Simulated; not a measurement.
**BCl (triplet): PBE, r2SCAN, PBE0, B3LYP, wB97X-V, wB97M-V, B2PLYP over vertical spin and charge gaps, cc-pVDZ**

Aim: run BCl (triplet) with these functionals over vertical spin and charge gaps, and hold them against the top wave-function level at the same points.

Program: an electronic-structure code, Gaussian basis. Level of theory: cc-pVDZ, all electrons in the functionals, frozen cores in the correlation of double hybrids and RPA. These are calculated values, not measurements.

To be run: PBE, r2SCAN, PBE0, B3LYP, wB97X-V, wB97M-V, B2PLYP, at charge 0, triplet; charge 0, singlet; charge 0, quintet; charge 1, doublet; charge 1, quartet (not every functional at every point).

7 further runs of the same task are left out: 3 for a known fault of the program, 4 set aside as unsound or not needed.

### 1 What is computed

The geometry is a PBE0/def2-TZVP stationary point (not a proven minimum).

2 atoms, charge 0, spin multiplicity 3.

Atoms are counted from 1 here; the program's logs count them from 0.

Bond lengths: B1–Cl2 1.697 Å.

As a file:

```
B     0.0000    0.0000    0.0000
Cl    0.0000    0.0000    1.6966
```

No dispersion term is added; wB97X-V, wB97M-V hold VV10 nonlocal correlation. B3LYP takes the VWN-RPA correlation.

The geometry shown and the zero of energy belong to the point charge 0, triplet. The yardstick, UCCSDTQ, and other wave-function levels (R restricted, U unrestricted, valence and pair active spaces) come from earlier runs.

### 2 PBE, charge 0, triplet

in.yaml reads:

```yaml
crystal:
  periodic: [false, false, false]
  atoms:
    - {symbol: B, position_ang: [0.000000, 0.000000, 0.000000]}
    - {symbol: Cl, position_ang: [0.000000, 0.000000, 1.696600]}
basis:
  gaussian: {orbitals: cc-pVDZ}
magnetization: {spin_polarized: true, initial_magnetization: 2}
hamiltonian: {xc: {name: PBE}}
output: {orbitals: {seedname: orbitals}}
```

Launch:

```
> dft run in.yaml --threads 1 --pin off --events-out ev --progress --plain --max-ram 2816MiB --backend cpu
```

Standard output, shortened:

```text
Functional definition: PBE
  name "PBE"
  cite "Perdew, Burke & Ernzerhof, Phys. Rev. Lett. 77, 3865 (1996) doi:10.1103/PhysRevLett.77.3865"
  parent pbe
[...]
329 factors; integrals over basis functions are off by at most 8.4e-4 eV
[...]
mean field -13188.63974060 eV, -484.6735708861 hartree, gradient 3.7e-5 eV, S^2 2.005699; 1 other end points of the search recorded, 0 dependent functions left out
reference -13188.63976649 eV, -484.6735718374 hartree; 12, 10 occupied and 20, 22 virtual orbitals, 329 factors
Total energy: -13188.63976649 eV, -484.6735718374 hartree
```

Wall time 0.48 s (1 thread of AMD EPYC 7R13, shared host).

From the report: ⟨S²⟩ of the determinant 2.006 (pure triplet: 2.00).

### 3 PBE, charge 0, singlet

Edit in.yaml of step 2 so:

```diff
@@ -7,3 +7,3 @@
   gaussian: {orbitals: cc-pVDZ}
-magnetization: {spin_polarized: true, initial_magnetization: 2}
+magnetization: {spin_polarized: true, initial_magnetization: 0}
 hamiltonian: {xc: {name: PBE}}
```

Launched as before.

Standard output, shortened:

```text
Functional definition: PBE
  name "PBE"
  cite "Perdew, Burke & Ernzerhof, Phys. Rev. Lett. 77, 3865 (1996) doi:10.1103/PhysRevLett.77.3865"
  parent pbe
[...]
329 factors; integrals over basis functions are off by at most 8.4e-4 eV
[...]
mean field -13190.86990079 eV, -484.7555277612 hartree, gradient 4.3e-5 eV, S^2 0.000000; 1 other end points of the search recorded, 0 dependent functions left out
reference -13190.86992327 eV, -484.7555285876 hartree; 11, 11 occupied and 21, 21 virtual orbitals, 329 factors
Total energy: -13190.86992327 eV, -484.7555285876 hartree
```

Wall time 0.39 s (1 thread of AMD EPYC 7R13, shared host).

From the report: ⟨S²⟩ of the determinant 0.000 (pure singlet: 0.00).

From charge 0, triplet: -51.4 kcal/mol.

### 4 PBE, charge 0, quintet

Edit in.yaml of step 3 so:

```diff
@@ -7,3 +7,3 @@
   gaussian: {orbitals: cc-pVDZ}
-magnetization: {spin_polarized: true, initial_magnetization: 0}
+magnetization: {spin_polarized: true, initial_magnetization: 4}
 hamiltonian: {xc: {name: PBE}}
```

Launched as before.

Standard output, shortened:

```text
Functional definition: PBE
  name "PBE"
  cite "Perdew, Burke & Ernzerhof, Phys. Rev. Lett. 77, 3865 (1996) doi:10.1103/PhysRevLett.77.3865"
  parent pbe
[...]
329 factors; integrals over basis functions are off by at most 8.4e-4 eV
[...]
mean field -13182.44951052 eV, -484.4460841265 hartree, gradient 2.7e-5 eV, S^2 6.002749; 1 other end points of the search recorded, 0 dependent functions left out
reference -13182.44953896 eV, -484.4460851717 hartree; 13, 9 occupied and 19, 23 virtual orbitals, 329 factors
Total energy: -13182.44953896 eV, -484.4460851717 hartree
```

It took 0.49 s on 1 thread of AMD EPYC 7R13, shared host.

From the report: ⟨S²⟩ of the determinant 6.003 (pure quintet: 6.00).

From charge 0, triplet: +142.8 kcal/mol.

### 5 PBE, charge 1, doublet

Edit in.yaml of step 4 so:

```diff
@@ -7,3 +7,4 @@
   gaussian: {orbitals: cc-pVDZ}
-magnetization: {spin_polarized: true, initial_magnetization: 4}
+total_charge: 1
+magnetization: {spin_polarized: true, initial_magnetization: 1}
 hamiltonian: {xc: {name: PBE}}
```

The command is unchanged.

Standard output, shortened:

```text
Functional definition: PBE
  name "PBE"
  cite "Perdew, Burke & Ernzerhof, Phys. Rev. Lett. 77, 3865 (1996) doi:10.1103/PhysRevLett.77.3865"
  parent pbe
[...]
329 factors; integrals over basis functions are off by at most 8.4e-4 eV
[...]
mean field -13181.07580857 eV, -484.3956015107 hartree, gradient 2.6e-5 eV, S^2 0.759389; 0 other end points of the search recorded, 0 dependent functions left out
reference -13181.07583265 eV, -484.3956023959 hartree; 11, 10 occupied and 21, 22 virtual orbitals, 329 factors
Total energy: -13181.07583265 eV, -484.3956023959 hartree
```

Run time: 0.46 s. Hardware: 1 thread of AMD EPYC 7R13, shared host.

From the report: ⟨S²⟩ of the determinant 0.759 (pure doublet: 0.75).

From charge 0, triplet: +174.4 kcal/mol.

### 6 PBE, charge 1, quartet

Edit in.yaml of step 5 so:

```diff
@@ -8,3 +8,3 @@
 total_charge: 1
-magnetization: {spin_polarized: true, initial_magnetization: 1}
+magnetization: {spin_polarized: true, initial_magnetization: 3}
 hamiltonian: {xc: {name: PBE}}
```

Launched as before.

Standard output, shortened:

```text
Functional definition: PBE
  name "PBE"
  cite "Perdew, Burke & Ernzerhof, Phys. Rev. Lett. 77, 3865 (1996) doi:10.1103/PhysRevLett.77.3865"
  parent pbe
[...]
329 factors; integrals over basis functions are off by at most 8.4e-4 eV
[...]
mean field -13175.49207683 eV, -484.1904031543 hartree, gradient 1.2e-5 eV, S^2 3.753553; 7 other end points of the search recorded, 0 dependent functions left out
reference -13175.49210279 eV, -484.1904041082 hartree; 12, 9 occupied and 20, 23 virtual orbitals, 329 factors
Total energy: -13175.49210279 eV, -484.1904041082 hartree
```

Wall time 0.94 s (1 thread of AMD EPYC 7R13, shared host).

From the report: ⟨S²⟩ of the determinant 3.754 (pure quartet: 3.75).

From charge 0, triplet: +303.2 kcal/mol.

### 7 r2SCAN, charge 0, triplet

in.yaml reads:

```yaml
crystal:
  periodic: [false, false, false]
  atoms:
    - {symbol: B, position_ang: [0.000000, 0.000000, 0.000000]}
    - {symbol: Cl, position_ang: [0.000000, 0.000000, 1.696600]}
basis:
  gaussian: {orbitals: cc-pVDZ}
magnetization: {spin_polarized: true, initial_magnetization: 2}
hamiltonian: {xc: {name: r2SCAN}}
output: {forces: true}
```

Same command.

Standard output, shortened:

```text
Functional definition: r2SCAN
  name "r2SCAN"
  cite "Furness, Kaplan, Ning, Perdew & Sun, J. Phys. Chem. Lett. 11, 8208 (2020) doi:10.1021/acs.jpclett.0c02405"
  cite "Furness, Kaplan, Ning, Perdew & Sun, J. Phys. Chem. Lett. 11, 9248 (2020) doi:10.1021/acs.jpclett.0c03077"
  parent r2scan
[...]
329 factors; integrals over basis functions are off by at most 8.4e-4 eV
[...]
mean field -13193.81801332 eV, -484.8638688983 hartree, gradient 6.9e-6 eV, S^2 2.006298; 2 other end points of the search recorded, 0 dependent functions left out
[...]
reference -13193.81802098 eV, -484.8638691800 hartree; 12, 10 occupied and 20, 22 virtual orbitals, 329 factors
Total energy: -13193.81802098 eV, -484.8638691800 hartree
Atom 0 at     0.000000     0.000000     0.000000 Å, force     0.000000     0.000000    -0.773280 eV/Å
Atom 1 at     0.000000     0.000000     1.696600 Å, force    -0.000000    -0.000000     0.773280 eV/Å
Dipole moment:     0.000000    -0.000000    -0.008416 e Å
```

Run time: 1.3 s. Hardware: 1 thread of AMD EPYC 7R13, shared host.

From the report: ⟨S²⟩ of the determinant 2.006 (pure triplet: 2.00).

### 8 r2SCAN, charge 0, singlet

Edit in.yaml of step 7 so:

```diff
@@ -7,4 +7,3 @@
   gaussian: {orbitals: cc-pVDZ}
-magnetization: {spin_polarized: true, initial_magnetization: 2}
+magnetization: {spin_polarized: true, initial_magnetization: 0}
 hamiltonian: {xc: {name: r2SCAN}}
-output: {forces: true}
```

The command is unchanged.

Standard output, shortened:

```text
Functional definition: r2SCAN
  name "r2SCAN"
  cite "Furness, Kaplan, Ning, Perdew & Sun, J. Phys. Chem. Lett. 11, 8208 (2020) doi:10.1021/acs.jpclett.0c02405"
  cite "Furness, Kaplan, Ning, Perdew & Sun, J. Phys. Chem. Lett. 11, 9248 (2020) doi:10.1021/acs.jpclett.0c03077"
  parent r2scan
[...]
329 factors; integrals over basis functions are off by at most 8.4e-4 eV
[...]
mean field -13195.78354556 eV, -484.9361008761 hartree, gradient 4.8e-6 eV, S^2 0.000000; 1 other end points of the search recorded, 0 dependent functions left out
reference -13195.78355196 eV, -484.9361011111 hartree; 11, 11 occupied and 21, 21 virtual orbitals, 329 factors
Total energy: -13195.78355196 eV, -484.9361011111 hartree
```

It took 0.91 s on 1 thread of AMD EPYC 7R13, shared host.

From the report: ⟨S²⟩ of the determinant 0.000 (pure singlet: 0.00).

From charge 0, triplet: -45.3 kcal/mol.

### 9 r2SCAN, charge 0, quintet

Edit in.yaml of step 8 so:

```diff
@@ -7,3 +7,3 @@
   gaussian: {orbitals: cc-pVDZ}
-magnetization: {spin_polarized: true, initial_magnetization: 0}
+magnetization: {spin_polarized: true, initial_magnetization: 4}
 hamiltonian: {xc: {name: r2SCAN}}
```

Same command.

Standard output, shortened:

```text
Functional definition: r2SCAN
  name "r2SCAN"
  cite "Furness, Kaplan, Ning, Perdew & Sun, J. Phys. Chem. Lett. 11, 8208 (2020) doi:10.1021/acs.jpclett.0c02405"
  cite "Furness, Kaplan, Ning, Perdew & Sun, J. Phys. Chem. Lett. 11, 9248 (2020) doi:10.1021/acs.jpclett.0c03077"
  parent r2scan
[...]
329 factors; integrals over basis functions are off by at most 8.4e-4 eV
[...]
mean field -13187.74573815 eV, -484.6407169020 hartree, gradient 6.5e-5 eV, S^2 6.005271; 1 other end points of the search recorded, 0 dependent functions left out
reference -13187.74574564 eV, -484.6407171773 hartree; 13, 9 occupied and 19, 23 virtual orbitals, 329 factors
Total energy: -13187.74574564 eV, -484.6407171773 hartree
```

Run time: 1.1 s. Hardware: 1 thread of AMD EPYC 7R13, shared host.

From the report: ⟨S²⟩ of the determinant 6.005 (pure quintet: 6.00).

From charge 0, triplet: +140.0 kcal/mol.

### 10 r2SCAN, charge 1, doublet

Edit in.yaml of step 9 so:

```diff
@@ -7,3 +7,5 @@
   gaussian: {orbitals: cc-pVDZ}
-magnetization: {spin_polarized: true, initial_magnetization: 4}
+total_charge: 1
+magnetization: {spin_polarized: true, initial_magnetization: 1}
 hamiltonian: {xc: {name: r2SCAN}}
+output: {forces: true}
```

The command is unchanged.

Standard output, shortened:

```text
Functional definition: r2SCAN
  name "r2SCAN"
  cite "Furness, Kaplan, Ning, Perdew & Sun, J. Phys. Chem. Lett. 11, 8208 (2020) doi:10.1021/acs.jpclett.0c02405"
  cite "Furness, Kaplan, Ning, Perdew & Sun, J. Phys. Chem. Lett. 11, 9248 (2020) doi:10.1021/acs.jpclett.0c03077"
  parent r2scan
[...]
329 factors; integrals over basis functions are off by at most 8.4e-4 eV
[...]
mean field -13186.05789228 eV, -484.5786897102 hartree, gradient 1.4e-5 eV, S^2 0.762437; 0 other end points of the search recorded, 0 dependent functions left out
[...]
reference -13186.05789982 eV, -484.5786899875 hartree; 11, 10 occupied and 21, 22 virtual orbitals, 329 factors
Total energy: -13186.05789982 eV, -484.5786899875 hartree
Atom 0 at     0.000000     0.000000     0.000000 Å, force     0.000000    -0.000000     2.646451 eV/Å
Atom 1 at     0.000000     0.000000     1.696600 Å, force    -0.000000     0.000000    -2.646451 eV/Å
Dipole moment:     0.000000    -0.000000    -0.721393 e Å
```

Run time: 1.1 s. Hardware: 1 thread of AMD EPYC 7R13, shared host.

From the report: ⟨S²⟩ of the determinant 0.762 (pure doublet: 0.75).

From charge 0, triplet: +179.0 kcal/mol.

### 11 r2SCAN, charge 1, quartet

Edit in.yaml of step 10 so:

```diff
@@ -8,4 +8,3 @@
 total_charge: 1
-magnetization: {spin_polarized: true, initial_magnetization: 1}
+magnetization: {spin_polarized: true, initial_magnetization: 3}
 hamiltonian: {xc: {name: r2SCAN}}
-output: {forces: true}
```

Launched as before.

Standard output, shortened:

```text
Functional definition: r2SCAN
  name "r2SCAN"
  cite "Furness, Kaplan, Ning, Perdew & Sun, J. Phys. Chem. Lett. 11, 8208 (2020) doi:10.1021/acs.jpclett.0c02405"
  cite "Furness, Kaplan, Ning, Perdew & Sun, J. Phys. Chem. Lett. 11, 9248 (2020) doi:10.1021/acs.jpclett.0c03077"
  parent r2scan
[...]
329 factors; integrals over basis functions are off by at most 8.4e-4 eV
[...]
mean field -13180.66565184 eV, -484.3805285289 hartree, gradient 4.7e-5 eV, S^2 3.755586; 7 other end points of the search recorded, 0 dependent functions left out
reference -13180.66565989 eV, -484.3805288249 hartree; 12, 9 occupied and 20, 23 virtual orbitals, 329 factors
Total energy: -13180.66565989 eV, -484.3805288249 hartree
```

Run time: 3.4 s. Hardware: 1 thread of AMD EPYC 7R13, shared host.

From the report: ⟨S²⟩ of the determinant 3.756 (pure quartet: 3.75).

From charge 0, triplet: +303.3 kcal/mol.

### 12 PBE0, charge 0, triplet

in.yaml reads:

```yaml
crystal:
  periodic: [false, false, false]
  atoms:
    - {symbol: B, position_ang: [0.000000, 0.000000, 0.000000]}
    - {symbol: Cl, position_ang: [0.000000, 0.000000, 1.696600]}
basis:
  gaussian: {orbitals: cc-pVDZ}
magnetization: {spin_polarized: true, initial_magnetization: 2}
hamiltonian: {xc: {name: PBE0}}
output: {forces: true, orbitals: {seedname: orbitals}}
```

Launched as before.

Standard output, shortened:

```text
Functional definition: PBE0
  name "PBE0"
  cite "Adamo & Barone, J. Chem. Phys. 110, 6158 (1999) doi:10.1063/1.478522"
  cite "Perdew, Burke & Ernzerhof, Phys. Rev. Lett. 77, 3865 (1996) doi:10.1103/PhysRevLett.77.3865"
  parent pbe
[...]
329 factors; integrals over basis functions are off by at most 8.4e-4 eV
[...]
mean field -13189.86557300 eV, -484.7186193958 hartree, gradient 3.1e-5 eV, S^2 2.005114; 0 other end points of the search recorded, 0 dependent functions left out
[...]
reference -13189.86559246 eV, -484.7186201108 hartree; 12, 10 occupied and 20, 22 virtual orbitals, 329 factors
Total energy: -13189.86559246 eV, -484.7186201108 hartree
Atom 0 at     0.000000     0.000000     0.000000 Å, force    -0.000000    -0.000000    -0.604935 eV/Å
Atom 1 at     0.000000     0.000000     1.696600 Å, force    -0.000000     0.000000     0.604935 eV/Å
Dipole moment:     0.000000    -0.000000    -0.003310 e Å
```

Run time: 0.58 s. Hardware: 1 thread of AMD EPYC 7R13, shared host.

From the report: ⟨S²⟩ of the determinant 2.005 (pure triplet: 2.00).

### 13 PBE0, charge 0, singlet

in.yaml reads:

```yaml
crystal:
  periodic: [false, false, false]
  atoms:
    - {symbol: B, position_ang: [0.000000, 0.000000, 0.000000]}
    - {symbol: Cl, position_ang: [0.000000, 0.000000, 1.696600]}
basis:
  gaussian: {orbitals: cc-pVDZ}
magnetization: {spin_polarized: true, initial_magnetization: 0}
hamiltonian: {xc: {name: PBE0}}
output: {orbitals: {seedname: orbitals}}
```

The command is unchanged.

Standard output, shortened:

```text
Functional definition: PBE0
  name "PBE0"
  cite "Adamo & Barone, J. Chem. Phys. 110, 6158 (1999) doi:10.1063/1.478522"
  cite "Perdew, Burke & Ernzerhof, Phys. Rev. Lett. 77, 3865 (1996) doi:10.1103/PhysRevLett.77.3865"
  parent pbe
[...]
329 factors; integrals over basis functions are off by at most 8.4e-4 eV
[...]
mean field -13192.02384285 eV, -484.7979343496 hartree, gradient 2.5e-5 eV, S^2 0.000000; 1 other end points of the search recorded, 0 dependent functions left out
reference -13192.02385954 eV, -484.7979349633 hartree; 11, 11 occupied and 21, 21 virtual orbitals, 329 factors
Total energy: -13192.02385954 eV, -484.7979349633 hartree
```

Wall time 0.61 s (1 thread of AMD EPYC 7R13, shared host).

From the report: ⟨S²⟩ of the determinant 0.000 (pure singlet: 0.00).

From charge 0, triplet: -49.8 kcal/mol.

### 14 PBE0, charge 0, quintet

Edit in.yaml of step 13 so:

```diff
@@ -7,3 +7,3 @@
   gaussian: {orbitals: cc-pVDZ}
-magnetization: {spin_polarized: true, initial_magnetization: 0}
+magnetization: {spin_polarized: true, initial_magnetization: 4}
 hamiltonian: {xc: {name: PBE0}}
```

Same command.

Standard output, shortened:

```text
Functional definition: PBE0
  name "PBE0"
  cite "Adamo & Barone, J. Chem. Phys. 110, 6158 (1999) doi:10.1063/1.478522"
  cite "Perdew, Burke & Ernzerhof, Phys. Rev. Lett. 77, 3865 (1996) doi:10.1103/PhysRevLett.77.3865"
  parent pbe
[...]
329 factors; integrals over basis functions are off by at most 8.4e-4 eV
[...]
mean field -13183.77529668 eV, -484.4948058691 hartree, gradient 1.7e-5 eV, S^2 6.003642; 0 other end points of the search recorded, 0 dependent functions left out
reference -13183.77531804 eV, -484.4948066539 hartree; 13, 9 occupied and 19, 23 virtual orbitals, 329 factors
Total energy: -13183.77531804 eV, -484.4948066539 hartree
```

Run time: 0.48 s. Hardware: 1 thread of AMD EPYC 7R13, shared host.

From the report: ⟨S²⟩ of the determinant 6.004 (pure quintet: 6.00).

From charge 0, triplet: +140.4 kcal/mol.

### 15 PBE0, charge 1, doublet

in.yaml reads:

```yaml
crystal:
  periodic: [false, false, false]
  atoms:
    - {symbol: B, position_ang: [0.000000, 0.000000, 0.000000]}
    - {symbol: Cl, position_ang: [0.000000, 0.000000, 1.696600]}
basis:
  gaussian: {orbitals: cc-pVDZ}
total_charge: 1
magnetization: {spin_polarized: true, initial_magnetization: 1}
hamiltonian: {xc: {name: PBE0}}
output: {forces: true, orbitals: {seedname: orbitals}}
```

Launched as before.

Standard output, shortened:

```text
Functional definition: PBE0
  name "PBE0"
  cite "Adamo & Barone, J. Chem. Phys. 110, 6158 (1999) doi:10.1063/1.478522"
  cite "Perdew, Burke & Ernzerhof, Phys. Rev. Lett. 77, 3865 (1996) doi:10.1103/PhysRevLett.77.3865"
  parent pbe
[...]
329 factors; integrals over basis functions are off by at most 8.4e-4 eV
[...]
mean field -13182.14089154 eV, -484.4347425879 hartree, gradient 1.6e-5 eV, S^2 0.758356; 0 other end points of the search recorded, 0 dependent functions left out
[...]
reference -13182.14090986 eV, -484.4347432612 hartree; 11, 10 occupied and 21, 22 virtual orbitals, 329 factors
Total energy: -13182.14090986 eV, -484.4347432612 hartree
Atom 0 at     0.000000     0.000000     0.000000 Å, force     0.000000     0.000000     2.796920 eV/Å
Atom 1 at     0.000000     0.000000     1.696600 Å, force    -0.000000     0.000000    -2.796920 eV/Å
Dipole moment:     0.000000    -0.000000    -0.727576 e Å
```

It took 0.55 s on 1 thread of AMD EPYC 7R13, shared host.

From the report: ⟨S²⟩ of the determinant 0.758 (pure doublet: 0.75).

From charge 0, triplet: +178.1 kcal/mol.

The fields below are evaluated on a grid from the run's orbitals.

Frontier orbitals at PBE0/cc-pVDZ (alpha spin), with the share of their density that lies nearest to each atom:

```tsv
orbital	energy (eV)	lies on
HOMO-1	-18.47	Cl2 84 %; B1 16 %
HOMO	-17.80	B1 83 %; Cl2 17 %
LUMO	-10.48	B1 80 %; Cl2 20 %
```

ELF in a plane through or near 2 of the atoms.

Ten even steps from ' ' (0.00) to '@' (1.00):
```
                                                        
                                                        
                              ..........                
            ........    ....::::--==----::              
          ..::--::......::::::--==++++==--..            
        ::++****++--------====**######**++--::          
      ..**%%@@@@##++====++****##%%%%%%%%##==--..        
      ==@@@@@@@@%%**====######%%%%%%%%%%%%**==..        
    ..**@@@@@@@@%%::....++%%%%++::::::##%%**++::        
    ..##@@@@@@@@##--@@**--%%%%--++##**--%%##++::        
    ..##@@@@@@@@##--@@##--%%##--++##**--%%##++::        
    ..**@@@@@@@@##..  ..++%%%%++::::::##%%**++::        
      ==%%@@@@@@%%++----**##########%%%%%%**==..        
      ..**%%@@@@##++====++****##%%%%%%%%##==--..        
        ::++**##++----::--====**######**++--::          
          ..::--::........::::--==++++==--..            
            ........    ....::::--==----::              
                              ..........                
                                                        
                                                        
```
The map spans 6.9 Å across and 5.2 Å up, centred on the molecule. Atoms in the plane (x, y in Å): B1 (-0.8, 0.0), Cl2 (0.8, 0.0).

log10 of the density (e/Å³) in the same plane.

Values, 10 rows by 14 columns:
```
-4.0 -4.0 -4.0 -3.9 -3.6 -3.5 -3.4 -3.3 -3.2 -3.3 -3.6 -4.0 -4.0 -4.0
-4.0 -4.0 -3.3 -3.0 -2.7 -2.5 -2.4 -2.2 -2.1 -2.1 -2.4 -2.9 -3.7 -4.0
-4.0 -3.5 -2.8 -2.4 -1.9 -1.8 -1.6 -1.5 -1.3 -1.4 -1.7 -2.2 -3.1 -3.9
-3.7 -3.0 -2.2 -1.6 -1.0 -0.8 -0.7 -0.6 -0.3 -0.3 -0.8 -1.5 -2.5 -3.3
-3.4 -2.7 -1.7 -1.0 -0.3  0.3 -0.1  0.1  0.8  0.6 -0.2 -1.0 -2.1 -3.0
-3.4 -2.6 -1.6 -0.9 -0.1  1.3  0.0  0.2  1.7  1.4 -0.1 -0.9 -2.1 -2.9
-3.5 -2.8 -1.9 -1.2 -0.6 -0.5 -0.4 -0.2  0.1  0.1 -0.5 -1.2 -2.3 -3.1
-3.9 -3.2 -2.5 -1.9 -1.5 -1.3 -1.2 -1.0 -0.8 -0.8 -1.3 -1.8 -2.7 -3.6
-4.0 -3.6 -3.0 -2.6 -2.2 -2.0 -1.9 -1.7 -1.6 -1.6 -2.0 -2.4 -3.3 -4.0
-4.0 -4.0 -3.7 -3.4 -3.1 -3.0 -2.9 -2.7 -2.6 -2.7 -3.0 -3.4 -4.0 -4.0
```
The map spans 6.9 Å across and 5.2 Å up, centred on the molecule. Atoms in the plane (x, y in Å): B1 (-0.8, 0.0), Cl2 (0.8, 0.0).

On the surface of density 0.002 e/bohr³ the electrostatic potential runs from 5.85 V near Cl2 to 8.44 V near B1.

The spin density lies nearest to B1 88 %; Cl2 12 % (both signs).

(Continued in part 2 of 3.)
